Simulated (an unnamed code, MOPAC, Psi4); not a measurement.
Species: C4H10O, net charge 0, singlet state. SMILES: CC(C)CO
Coordinates optimised at B3LYP-D3(BJ)/def2-TZVP (unnamed code):
```
C
H 1 1.0955
C 1 1.5216 2 106.78
H 3 1.0973 1 109.57 2 64.43
H 3 1.0990 4 107.84 1 -118.94
O 3 1.4260 4 110.43 5 -120.99
H 6 0.9619 3 108.86 4 62.17
C 1 1.5278 2 108.43 3 -120.12
H 8 1.0892 1 111.04 2 61.09
H 8 1.0918 9 108.45 1 122.04
H 8 1.0942 9 108.08 10 116.55
C 1 1.5283 2 108.57 3 118.60
H 12 1.0912 1 110.78 2 61.87
H 12 1.0922 13 107.86 1 122.50
H 12 1.0937 13 107.52 14 116.12
```

PM3 beside other levels, property by property. Conventions: no spin-orbit coupling; no dispersion term unless named; frozen cores in correlated levels; non-relativistic; open shells spin-unrestricted; each state is the SCF solution reached for its charge and spin; 6-31G* and kin with 6d, 5d where marked. CBS(X,Y): correlation extrapolated as X^-3; Hartree-Fock from the larger set. [CCSD(T)-MP2]/basis is that difference in the basis named. Ab initio and DFT rows: single points at B3LYP-D3(BJ) geometries (unnamed code), with unscaled harmonic terms from B3LYP/6-31G* (unnamed code) at its own minima, enthalpies of formation by atomisation with measured atoms. Semi-empirical rows: MOPAC heats of formation at their own minima for 298 K; differences of heats of formation at the shared geometry for vertical values; dipoles at the shared geometry.

Measured values: Active Thermochemical Tables 1.112 (ions: stationary electron), as tabulated in the package chemicals; CRC Handbook, as tabulated in the package chemicals; G2/97 table in ASE (Curtiss et al.); CRC Handbook, as tabulated in the package chemicals; NIST CCCBDB, as tabulated in the package chemicals; they hold spin-orbit and core effects, anharmonicity and other conformers. Coupled cluster (unnamed code) is a level with limits of its own, used here on species with T1 under 0.025 (0.045 for open shells) and stable references: (a) RI-MP2/CBS(aug-cc-pVTZ,aug-cc-pVQZ)+[CCSD(T)-MP2]/aug-cc-pVTZ; (b) CCSD(T)/CBS(cc-pVTZ,cc-pVQZ).

| property | PM3 (MOPAC) | B3LYP/STO-3G (unnamed code) | B3LYP/6-31G* (unnamed code) | wB97X-D/6-31G* (Psi4) | to compare with |
|---|---|---|---|---|---|
| C-H bond dissociation enthalpy at 298 K, to [CH2]C(C)CO + H atom (kcal/mol) | 85.5 | 130.1 | 100.5 | 102.1 | 101.7 coupled cluster (b) |
| enthalpy of formation at 298 K (kcal/mol) | -67.3 | -295.2 | -55.0 | -64.9 | -67.8 measured |
| C-H bond dissociation enthalpy at 298 K, to CC(C)[CH]O + H atom (kcal/mol) | 73.7 | 112.7 | 92.6 | 94.0 | 95.8 coupled cluster (b) |
| size of the dipole moment (D) | 1.40 | 1.23 | 1.44 | 1.49 | 1.64 measured |
| vertical ionisation energy to the doublet (eV) | 10.53 | 7.88 | 10.02 | 10.20 | 10.76 coupled cluster (a) |
| C-H bond dissociation enthalpy at 298 K, to C[C](C)CO + H atom (kcal/mol) | 73.4 | 121.5 | 94.1 | 96.4 | 98.2 coupled cluster (b) |
| H-O bond dissociation enthalpy at 298 K, to CC(C)C[O] + H atom (kcal/mol) | 91.7 | 101.8 | 93.9 | 96.2 | 105.2 coupled cluster (b) |
| C-C bond dissociation enthalpy at 298 K, to C[CH]C + [CH2]O (CH3O) (kcal/mol) | 44.3 | 92.1 | 77.7 | 84.8 | 85.5 measured |

As the rows show:
- C-H bond dissociation enthalpy at 298 K, to [CH2]C(C)CO + H atom: PM3 lies 16.2 kcal/mol below coupled cluster.
- enthalpy of formation at 298 K: PM3 lies 0.5 kcal/mol above the measured value.
- C-H bond dissociation enthalpy at 298 K, to CC(C)[CH]O + H atom: PM3 lies 22.1 kcal/mol below coupled cluster.
- size of the dipole moment: PM3 lies 0.24 D below the measured value.
- vertical ionisation energy to the doublet: PM3 lies 0.23 eV below coupled cluster.
- C-H bond dissociation enthalpy at 298 K, to C[C](C)CO + H atom: PM3 lies 24.8 kcal/mol below coupled cluster.
- H-O bond dissociation enthalpy at 298 K, to CC(C)C[O] + H atom: PM3 lies 13.5 kcal/mol below coupled cluster.
- C-C bond dissociation enthalpy at 298 K, to C[CH]C + [CH2]O (CH3O): PM3 lies 41.2 kcal/mol below the measured value.

The properties are those with a value to compare with, at most eight drawn at random. No case is left out for the size of its miss. Left out are saddle points of the reference geometry, anions that the best level run finds unbound, excited spin states, species near biochemistry, 298 K rows of species without real B3LYP wavenumbers, cases with under five habitual levels, runs that failed or that the program found above a lower state of the same kind, table entries that another table contradicts, and a share of species set aside by lot.
